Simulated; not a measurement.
According to r²SCAN (plane waves, PAW), BAs in the zinc blende structure (F-43m) relaxes to a = 4.782 Å. B has 4 nearest neighbours from 2.07 Å (tetrahedral); As has 4 nearest neighbours from 2.07 Å (tetrahedral).

It is gapped at this level: 1.37 eV (indirect). The valence maximum lies at Γ and the conduction minimum on the Γ–X line, 79 % of the way from Γ (6 equivalent valleys). HSE06 on the same cell gives 1.83 eV. Gap from r²SCAN with spin–orbit coupling: 1.31 eV. Electrons at the band edge weigh 0.21, 0.21, 1.1 mₑ (principal values).

An equation-of-state fit gives a bulk modulus of 141 GPa. The relaxed-ion elastic constants in GPa are C11 = 290, C12 = 66.8, C44 = 158. The elastic constants imply a Debye temperature near 701 K. Perturbation theory gives ε∞ = 9.31. Letting the ions move raises it to ε0 = 9.37. Born charges are B -0.37, As +0.37 e. The phonon dispersion is stable (no imaginary branch). Without the LO–TO term the highest mode at Γ lies at 698 cm^-1. Bader charges are B +0.21, As -0.21 e.

Measured, for comparison: gap (eV) 1.82 [indirect, absorption edge; room temperature; sources disagree; as given in Joon Sang Kang, Man Li, Huan Wu et al., Applied Physics Letters (2019), arXiv:1911.11281] against 1.37 (1.31 with spin–orbit coupling); HSE06 1.83; a (Å) 4.777 [room temperature; as given in M J Lucero, T M Henderson, G E Scuseria, Journal of Physics Condensed Matter (2012), arXiv:1111.4515] against 4.782; B₀ (GPa) 142 [temperature not stated; as given in PMC11618452 (zinc blende boron arsenide), quoting Tian et al.] against 141. The calculation is for a static lattice.

Symmetry was held in the r²SCAN relaxation. Scalar-relativistic: spin–orbit coupling is off unless named, which matters more the heavier the elements.

Potentials: the earlier of the program's two PAW sets. The files were generated under PBE; for other functionals the program regenerates the frozen cores, and for LDA and PBEsol the local potential too.
